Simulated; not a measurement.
According to the unnamed program at the r²SCAN+D4 level (PAW), Bi₂Te₃ in the trigonal phase (R-3m; Bi on 6c, Te on 6c, Te on 3a) relaxes to a = 4.402 Å, c = 31.602 Å. Bi has 6 nearest neighbours from 3.06 Å (octahedral); Te on 6c has 3 nearest neighbours from 3.06 Å (trigonal pyramidal); Te on 3a has 6 nearest neighbours from 3.26 Å (octahedral). Its formation energy from the elements is -26 kJ/mol-atom, with no fitted shifts.

The Kohn–Sham gap is 0.74 eV (direct). The valence maximum lies at Γ and the conduction minimum at Γ. HSE06 on the same cell gives 0.89 eV. Gap from r²SCAN+D4 with spin–orbit coupling: about 0.12 eV on the mesh and path. The electron mass is 0.092, 0.092, 0.50 mₑ (principal values). The hole mass is 0.15, 0.15, 0.49 mₑ (principal values).

An equation-of-state fit gives a bulk modulus of 23.4 GPa. The relaxed-ion elastic constants in GPa are C11 = 68.0, C12 = 18.1, C13 = 16.7, C14 = -9.1, C33 = 28.8, C44 = 17.5. The elastic constants imply a Debye temperature near 153 K. Bader charges are Bi +0.78, Te -0.68 to -0.44 e.

Measured, for comparison: a (Å) 4.386 [temperature not stated; as given in Xin Luo, Michael B. Sullivan, Su Ying Quek, Physical Review B (2012), arXiv:1308.1523] against 4.402; c (Å) 30.497 [temperature not stated; as given in Xin Luo, Michael B. Sullivan, Su Ying Quek, Physical Review B (2012), arXiv:1308.1523] against 31.602; B₀ (GPa) 37.0 [temperature not stated; sources disagree; as given in Cormac Toher, Corey Oses, Jose J. Plata et al., Physical Review Materials (2017), arXiv:1611.05714] against 23.4. The calculation is for a static lattice.

The r²SCAN+D4 relaxation kept the symmetry of its start. The references are the lowest solids computed at this level, not always the standard phases. Spin–orbit coupling is left out wherever it is not named.

Potentials: the earlier of the program's two PAW sets. The files were generated under PBE; for other functionals the program regenerates the frozen cores, and for LDA and PBEsol the local potential too.
